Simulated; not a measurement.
# CH3 (doublet): PBE, BLYP, r2SCAN, B97M-V, PBE0, B3LYP, wB97M-V, B2PLYP over vertical spin and charge gaps, def2-QZVPP, part 2 of 3

Gaussian basis; def2-QZVPP, all electrons in the functionals, frozen cores in the correlation of double hybrids and RPA. The steps go on from the part before.

## (14) B97M-V, charge 0, doublet

The input, in.yaml:

```yaml
crystal:
  periodic: [false, false, false]
  atoms:
    - {symbol: C, position_ang: [0.000000, 0.000000, 0.000000]}
    - {symbol: H, position_ang: [1.079931, 0.014026, -0.000321]}
    - {symbol: H, position_ang: [-0.552113, 0.928231, -0.002734]}
    - {symbol: H, position_ang: [-0.527818, -0.942256, 0.003055]}
basis:
  gaussian: {orbitals: "def2-QZVPP.json"}
magnetization: {spin_polarized: true, initial_magnetization: 1}
hamiltonian: {xc: {name: B97M-V}}
```

Launch:

```sh
dft run in.yaml --threads 1 --pin off --events-out ev --progress --plain --max-ram 2393MiB
```

The log of the run, cut to the lines that bear on the results:

```text
Functional definition: B97M-V
  name "B97M-V"
  cite "Mardirossian & Head-Gordon, J. Chem. Phys. 142, 074111 (2015) doi:10.1063/1.4907719"
  cite "Becke, J. Chem. Phys. 107, 8554 (1997) doi:10.1063/1.475007"
  cite "Vydrov & Van Voorhis, J. Chem. Phys. 133, 244103 (2010) doi:10.1063/1.3521275"
  # Of w^i u^j: cxij and so on, Table III.
[...]
  gx(w, u) = cx00 + cx01*u + cx02*u^2 + (cx10 + cx11*u)*w
[...]
  gos(w, u) = cos00 + cos01*u + cos03*u^3 + cos10*w + cos32*w^3*u^2
[...]
      + integral(e_c_pw_mod_opposite_spin*gos(b97_w_opposite, b97_u_opposite)) + vv10(b, c)
365 factors; their error is unknown
[...]
mean field -1084.51561494 eV, -39.8552137378 hartree, gradient 4.1e-5 eV, S^2 0.754822; 0 other end points of the search recorded, 0 dependent functions left out
reference -1084.51566635 eV, -39.8552156271 hartree; 5, 4 occupied and 142, 143 virtual orbitals, 365 factors
Total energy: -1084.51566635 eV, -39.8552156271 hartree
```

Wall time 5.5 s (1 thread of Arm Neoverse V2, shared host).

From the report: ⟨S²⟩ of the determinant 0.755 (pure doublet: 0.75).

## (15) B97M-V, charge 0, quartet

in.yaml, as its differences from that of step 14:

```diff
@@ -9,3 +9,3 @@
   gaussian: {orbitals: "def2-QZVPP.json"}
-magnetization: {spin_polarized: true, initial_magnetization: 1}
+magnetization: {spin_polarized: true, initial_magnetization: 3}
 hamiltonian: {xc: {name: B97M-V}}
```

The command is unchanged.

The log of the run, cut to the lines that bear on the results:

```text
Functional definition: B97M-V
  name "B97M-V"
  cite "Mardirossian & Head-Gordon, J. Chem. Phys. 142, 074111 (2015) doi:10.1063/1.4907719"
  cite "Becke, J. Chem. Phys. 107, 8554 (1997) doi:10.1063/1.475007"
  cite "Vydrov & Van Voorhis, J. Chem. Phys. 133, 244103 (2010) doi:10.1063/1.3521275"
  # Of w^i u^j: cxij and so on, Table III.
[...]
  gx(w, u) = cx00 + cx01*u + cx02*u^2 + (cx10 + cx11*u)*w
[...]
  gos(w, u) = cos00 + cos01*u + cos03*u^3 + cos10*w + cos32*w^3*u^2
[...]
      + integral(e_c_pw_mod_opposite_spin*gos(b97_w_opposite, b97_u_opposite)) + vv10(b, c)
365 factors; their error is unknown
[...]
mean field -1073.70361367 eV, -39.4578800200 hartree, gradient 4.1e-7 eV, S^2 3.754346; 4 other end points of the search recorded, 0 dependent functions left out
reference -1073.70366088 eV, -39.4578817550 hartree; 6, 3 occupied and 141, 144 virtual orbitals, 365 factors
Total energy: -1073.70366088 eV, -39.4578817550 hartree
```

Run time: 41 s. Hardware: 1 thread of Arm Neoverse V2, shared host; peak memory 0.28 GiB.

From the report: ⟨S²⟩ of the determinant 3.754 (pure quartet: 3.75).

From charge 0, doublet: +1043.2 kJ/mol.

## (16) B97M-V, charge 1, singlet

in.yaml, as its differences from that of step 15:

```diff
@@ -9,3 +9,3 @@
   gaussian: {orbitals: "def2-QZVPP.json"}
-magnetization: {spin_polarized: true, initial_magnetization: 3}
+total_charge: 1
 hamiltonian: {xc: {name: B97M-V}}
```

Launched as before.

The log of the run, cut to the lines that bear on the results:

```text
Functional definition: B97M-V
  name "B97M-V"
  cite "Mardirossian & Head-Gordon, J. Chem. Phys. 142, 074111 (2015) doi:10.1063/1.4907719"
  cite "Becke, J. Chem. Phys. 107, 8554 (1997) doi:10.1063/1.475007"
  cite "Vydrov & Van Voorhis, J. Chem. Phys. 133, 244103 (2010) doi:10.1063/1.3521275"
  # Of w^i u^j: cxij and so on, Table III.
[...]
  gx(w, u) = cx00 + cx01*u + cx02*u^2 + (cx10 + cx11*u)*w
[...]
  gos(w, u) = cos00 + cos01*u + cos03*u^3 + cos10*w + cos32*w^3*u^2
[...]
      + integral(e_c_pw_mod_opposite_spin*gos(b97_w_opposite, b97_u_opposite)) + vv10(b, c)
365 factors; their error is unknown
[...]
mean field -1074.64412776 eV, -39.4924432754 hartree, gradient 8.9e-5 eV, S^2 0.000000; 0 other end points of the search recorded, 0 dependent functions left out
reference -1074.64416329 eV, -39.4924445810 hartree; 4, 4 occupied and 143, 143 virtual orbitals, 365 factors
Total energy: -1074.64416329 eV, -39.4924445810 hartree
```

It took 3.8 s on 1 thread of Arm Neoverse V2, shared host.

From charge 0, doublet: +952.5 kJ/mol.

## (17) B97M-V, charge 1, triplet

in.yaml, as its differences from that of step 16:

```diff
@@ -10,2 +10,3 @@
 total_charge: 1
+magnetization: {spin_polarized: true, initial_magnetization: 2}
 hamiltonian: {xc: {name: B97M-V}}
```

Launched as before.

The log of the run, cut to the lines that bear on the results:

```text
Functional definition: B97M-V
  name "B97M-V"
  cite "Mardirossian & Head-Gordon, J. Chem. Phys. 142, 074111 (2015) doi:10.1063/1.4907719"
  cite "Becke, J. Chem. Phys. 107, 8554 (1997) doi:10.1063/1.475007"
  cite "Vydrov & Van Voorhis, J. Chem. Phys. 133, 244103 (2010) doi:10.1063/1.3521275"
  # Of w^i u^j: cxij and so on, Table III.
[...]
  gx(w, u) = cx00 + cx01*u + cx02*u^2 + (cx10 + cx11*u)*w
[...]
  gos(w, u) = cos00 + cos01*u + cos03*u^3 + cos10*w + cos32*w^3*u^2
[...]
      + integral(e_c_pw_mod_opposite_spin*gos(b97_w_opposite, b97_u_opposite)) + vv10(b, c)
365 factors; their error is unknown
[...]
mean field -1069.55465865 eV, -39.3054087350 hartree, gradient 1.4e-6 eV, S^2 2.005957; 4 other end points of the search recorded, 0 dependent functions left out
reference -1069.55470291 eV, -39.3054103617 hartree; 5, 3 occupied and 142, 144 virtual orbitals, 365 factors
Total energy: -1069.55470291 eV, -39.3054103617 hartree
```

It took 30 s on 1 thread of Arm Neoverse V2, shared host; peak memory 0.25 GiB.

From the report: ⟨S²⟩ of the determinant 2.006 (pure triplet: 2.00).

From charge 0, doublet: +1443.5 kJ/mol.

## (18) PBE0, charge 0, doublet

in.yaml, as its differences from that of step 17:

```diff
@@ -9,4 +9,4 @@
   gaussian: {orbitals: "def2-QZVPP.json"}
-total_charge: 1
-magnetization: {spin_polarized: true, initial_magnetization: 2}
-hamiltonian: {xc: {name: B97M-V}}
+magnetization: {spin_polarized: true, initial_magnetization: 1}
+hamiltonian: {xc: {name: PBE0}}
+output: {orbitals: {seedname: orbitals}}
```

The command is unchanged.

The log of the run, cut to the lines that bear on the results:

```text
Functional definition: PBE0
  name "PBE0"
  cite "Adamo & Barone, J. Chem. Phys. 110, 6158 (1999) doi:10.1063/1.478522"
  cite "Perdew, Burke & Ernzerhof, Phys. Rev. Lett. 77, 3865 (1996) doi:10.1103/PhysRevLett.77.3865"
  parent pbe
[...]
365 factors; their error is unknown
[...]
mean field -1083.08340272 eV, -39.8025809098 hartree, gradient 5.7e-5 eV, S^2 0.754687; 0 other end points of the search recorded, 0 dependent functions left out
reference -1083.08342992 eV, -39.8025819091 hartree; 5, 4 occupied and 142, 143 virtual orbitals, 365 factors
Total energy: -1083.08342992 eV, -39.8025819091 hartree
```

It took 1.7 s on 1 thread of Arm Neoverse V2, shared host.

From the report: ⟨S²⟩ of the determinant 0.755 (pure doublet: 0.75).

## (19) PBE0, charge 0, quartet

in.yaml, as its differences from that of step 18:

```diff
@@ -9,3 +9,3 @@
   gaussian: {orbitals: "def2-QZVPP.json"}
-magnetization: {spin_polarized: true, initial_magnetization: 1}
+magnetization: {spin_polarized: true, initial_magnetization: 3}
 hamiltonian: {xc: {name: PBE0}}
```

The command is unchanged.

The log of the run, cut to the lines that bear on the results:

```text
Functional definition: PBE0
  name "PBE0"
  cite "Adamo & Barone, J. Chem. Phys. 110, 6158 (1999) doi:10.1063/1.478522"
  cite "Perdew, Burke & Ernzerhof, Phys. Rev. Lett. 77, 3865 (1996) doi:10.1103/PhysRevLett.77.3865"
  parent pbe
[...]
365 factors; their error is unknown
[...]
mean field -1072.33601141 eV, -39.4076215640 hartree, gradient 6.1e-6 eV, S^2 3.753867; 3 other end points of the search recorded, 0 dependent functions left out
reference -1072.33603789 eV, -39.4076225370 hartree; 6, 3 occupied and 141, 144 virtual orbitals, 365 factors
Total energy: -1072.33603789 eV, -39.4076225370 hartree
```

Wall time 7 s (1 thread of Arm Neoverse V2, shared host).

From the report: ⟨S²⟩ of the determinant 3.754 (pure quartet: 3.75).

From charge 0, doublet: +1037.0 kJ/mol.

## (20) PBE0, charge 1, singlet

in.yaml, as its differences from that of step 19:

```diff
@@ -9,3 +9,3 @@
   gaussian: {orbitals: "def2-QZVPP.json"}
-magnetization: {spin_polarized: true, initial_magnetization: 3}
+total_charge: 1
 hamiltonian: {xc: {name: PBE0}}
```

Same command.

The log of the run, cut to the lines that bear on the results:

```text
Functional definition: PBE0
  name "PBE0"
  cite "Adamo & Barone, J. Chem. Phys. 110, 6158 (1999) doi:10.1063/1.478522"
  cite "Perdew, Burke & Ernzerhof, Phys. Rev. Lett. 77, 3865 (1996) doi:10.1103/PhysRevLett.77.3865"
  parent pbe
[...]
365 factors; their error is unknown
[...]
mean field -1073.11924892 eV, -39.4364050114 hartree, gradient 8.1e-5 eV, S^2 0.000000; 0 other end points of the search recorded, 0 dependent functions left out
reference -1073.11926659 eV, -39.4364056608 hartree; 4, 4 occupied and 143, 143 virtual orbitals, 365 factors
Total energy: -1073.11926659 eV, -39.4364056608 hartree
```

Run time: 0.91 s. Hardware: 1 thread of Arm Neoverse V2, shared host.

From charge 0, doublet: +961.4 kJ/mol.

## (21) PBE0, charge 1, triplet

in.yaml, as its differences from that of step 20:

```diff
@@ -10,2 +10,3 @@
 total_charge: 1
+magnetization: {spin_polarized: true, initial_magnetization: 2}
 hamiltonian: {xc: {name: PBE0}}
```

Same command.

The log of the run, cut to the lines that bear on the results:

```text
Functional definition: PBE0
  name "PBE0"
  cite "Adamo & Barone, J. Chem. Phys. 110, 6158 (1999) doi:10.1063/1.478522"
  cite "Perdew, Burke & Ernzerhof, Phys. Rev. Lett. 77, 3865 (1996) doi:10.1103/PhysRevLett.77.3865"
  parent pbe
[...]
365 factors; their error is unknown
[...]
mean field -1068.28141446 eV, -39.2586178743 hartree, gradient 4.9e-6 eV, S^2 2.004519; 1 other end points of the search recorded, 0 dependent functions left out
reference -1068.28143708 eV, -39.2586187055 hartree; 5, 3 occupied and 142, 144 virtual orbitals, 365 factors
Total energy: -1068.28143708 eV, -39.2586187055 hartree
```

Wall time 4.4 s (1 thread of Arm Neoverse V2, shared host).

From the report: ⟨S²⟩ of the determinant 2.005 (pure triplet: 2.00).

From charge 0, doublet: +1428.2 kJ/mol.

## (22) B3LYP, charge 0, doublet

in.yaml, as its differences from that of step 21:

```diff
@@ -9,5 +9,3 @@
   gaussian: {orbitals: "def2-QZVPP.json"}
-total_charge: 1
-magnetization: {spin_polarized: true, initial_magnetization: 2}
-hamiltonian: {xc: {name: PBE0}}
-output: {orbitals: {seedname: orbitals}}
+magnetization: {spin_polarized: true, initial_magnetization: 1}
+hamiltonian: {xc: {name: B3LYP}}
```

Same command.

The log of the run, cut to the lines that bear on the results:

```text
Functional definition: B3LYP
  name "B3LYP"
  cite "Stephens, Devlin, Chabalowski & Frisch, J. Phys. Chem. 98, 11623 (1994) doi:10.1021/j100096a001"
  cite "Becke, Phys. Rev. A 38, 3098 (1988) doi:10.1103/PhysRevA.38.3098"
  cite "Lee, Yang & Parr, Phys. Rev. B 37, 785 (1988) doi:10.1103/PhysRevB.37.785"
  cite "Vosko, Wilk & Nusair, Can. J. Phys. 58, 1200 (1980) doi:10.1139/p80-159"
[...]
365 factors; their error is unknown
[...]
mean field -1084.72578008 eV, -39.8629371645 hartree, gradient 3.4e-6 eV, S^2 0.753634; 0 other end points of the search recorded, 0 dependent functions left out
reference -1084.72597617 eV, -39.8629443706 hartree; 5, 4 occupied and 142, 143 virtual orbitals, 365 factors
Total energy: -1084.72597617 eV, -39.8629443706 hartree
```

It took 1.7 s on 1 thread of Arm Neoverse V2, shared host.

From the report: ⟨S²⟩ of the determinant 0.754 (pure doublet: 0.75).

## (23) B3LYP, charge 0, quartet

in.yaml, as its differences from that of step 22:

```diff
@@ -9,3 +9,3 @@
   gaussian: {orbitals: "def2-QZVPP.json"}
-magnetization: {spin_polarized: true, initial_magnetization: 1}
+magnetization: {spin_polarized: true, initial_magnetization: 3}
 hamiltonian: {xc: {name: B3LYP}}
```

Same command.

The log of the run, cut to the lines that bear on the results:

```text
Functional definition: B3LYP
  name "B3LYP"
  cite "Stephens, Devlin, Chabalowski & Frisch, J. Phys. Chem. 98, 11623 (1994) doi:10.1021/j100096a001"
  cite "Becke, Phys. Rev. A 38, 3098 (1988) doi:10.1103/PhysRevA.38.3098"
  cite "Lee, Yang & Parr, Phys. Rev. B 37, 785 (1988) doi:10.1103/PhysRevB.37.785"
  cite "Vosko, Wilk & Nusair, Can. J. Phys. 58, 1200 (1980) doi:10.1139/p80-159"
[...]
365 factors; their error is unknown
[...]
mean field -1073.92325189 eV, -39.4659515757 hartree, gradient 3.4e-6 eV, S^2 3.753026; 3 other end points of the search recorded, 0 dependent functions left out
reference -1073.92344561 eV, -39.4659586947 hartree; 6, 3 occupied and 141, 144 virtual orbitals, 365 factors
Total energy: -1073.92344561 eV, -39.4659586947 hartree
```

Wall time 7 s (1 thread of Arm Neoverse V2, shared host).

From the report: ⟨S²⟩ of the determinant 3.753 (pure quartet: 3.75).

From charge 0, doublet: +1042.3 kJ/mol.

## (24) B3LYP, charge 1, singlet

in.yaml, as its differences from that of step 23:

```diff
@@ -9,3 +9,3 @@
   gaussian: {orbitals: "def2-QZVPP.json"}
-magnetization: {spin_polarized: true, initial_magnetization: 3}
+total_charge: 1
 hamiltonian: {xc: {name: B3LYP}}
```

Launched as before.

The log of the run, cut to the lines that bear on the results:

```text
Functional definition: B3LYP
  name "B3LYP"
  cite "Stephens, Devlin, Chabalowski & Frisch, J. Phys. Chem. 98, 11623 (1994) doi:10.1021/j100096a001"
  cite "Becke, Phys. Rev. A 38, 3098 (1988) doi:10.1103/PhysRevA.38.3098"
  cite "Lee, Yang & Parr, Phys. Rev. B 37, 785 (1988) doi:10.1103/PhysRevB.37.785"
  cite "Vosko, Wilk & Nusair, Can. J. Phys. 58, 1200 (1980) doi:10.1139/p80-159"
[...]
365 factors; their error is unknown
[...]
mean field -1074.81019535 eV, -39.4985461465 hartree, gradient 2.0e-5 eV, S^2 0.000000; 0 other end points of the search recorded, 0 dependent functions left out
reference -1074.81033834 eV, -39.4985514015 hartree; 4, 4 occupied and 143, 143 virtual orbitals, 365 factors
Total energy: -1074.81033834 eV, -39.4985514015 hartree
```

Wall time 1.1 s (1 thread of Arm Neoverse V2, shared host).

From charge 0, doublet: +956.7 kJ/mol.

## (25) B3LYP, charge 1, triplet

in.yaml, as its differences from that of step 24:

```diff
@@ -10,2 +10,3 @@
 total_charge: 1
+magnetization: {spin_polarized: true, initial_magnetization: 2}
 hamiltonian: {xc: {name: B3LYP}}
```

The command is unchanged.

The log of the run, cut to the lines that bear on the results:

```text
Functional definition: B3LYP
  name "B3LYP"
  cite "Stephens, Devlin, Chabalowski & Frisch, J. Phys. Chem. 98, 11623 (1994) doi:10.1021/j100096a001"
  cite "Becke, Phys. Rev. A 38, 3098 (1988) doi:10.1103/PhysRevA.38.3098"
  cite "Lee, Yang & Parr, Phys. Rev. B 37, 785 (1988) doi:10.1103/PhysRevB.37.785"
  cite "Vosko, Wilk & Nusair, Can. J. Phys. 58, 1200 (1980) doi:10.1139/p80-159"
[...]
365 factors; their error is unknown
[...]
mean field -1069.80370581 eV, -39.3145610497 hartree, gradient 6.1e-6 eV, S^2 2.003584; 3 other end points of the search recorded, 0 dependent functions left out
reference -1069.80386419 eV, -39.3145668700 hartree; 5, 3 occupied and 142, 144 virtual orbitals, 365 factors
Total energy: -1069.80386419 eV, -39.3145668700 hartree
```

It took 6 s on 1 thread of Arm Neoverse V2, shared host.

From the report: ⟨S²⟩ of the determinant 2.004 (pure triplet: 2.00).

From charge 0, doublet: +1439.8 kJ/mol.

[end of part 2 of 3]
